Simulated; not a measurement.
MgTe (wurtzite, space group No. 186), plane-wave PAW PBEsol, all energies at zero smearing, with the estimated change up to a 700 eV cutoff added, with one set of potentials and settings (totals compare only within such a set). Cell of 4 atoms (2 Mg, 2 Te): -17630.436 eV.

```json
[
 {"element": "Mg", "reference phase": "P6_3/mmc, 2 atoms in the cell", "E (eV/atom)": "-1912.0511"},
 {"element": "Te", "reference phase": "P3_121, 3 atoms in the cell", "E (eV/atom)": "-6901.5142"}
]
```

Formation energy per atom, worked out: (-17630.436 − 2×(-1912.0511) − 2×(-6901.5142))/4 = -0.826 eV/atom (-80 kJ per mol of atoms), at 0 K, without zero-point energy or fitted corrections.

Measured, for comparison: ΔH_f (eV/atom) -1.08 [room temperature; 298 K; as given in Yubo Zhang, Daniil A. Kitchaev, Julia Yang et al., npj Computational Materials (2018), doi:10.1038/s41524-018-0065-z] against -0.83. The calculation is for a static lattice.

Space group P6_3mc (wurtzite). The PBEsol relaxation kept the symmetry of its start. The references are the lowest solids computed at this level, not always the standard phases. Scalar-relativistic: spin–orbit coupling is off unless named, which matters more the heavier the elements.

Potentials: the later of the program's two PAW sets.
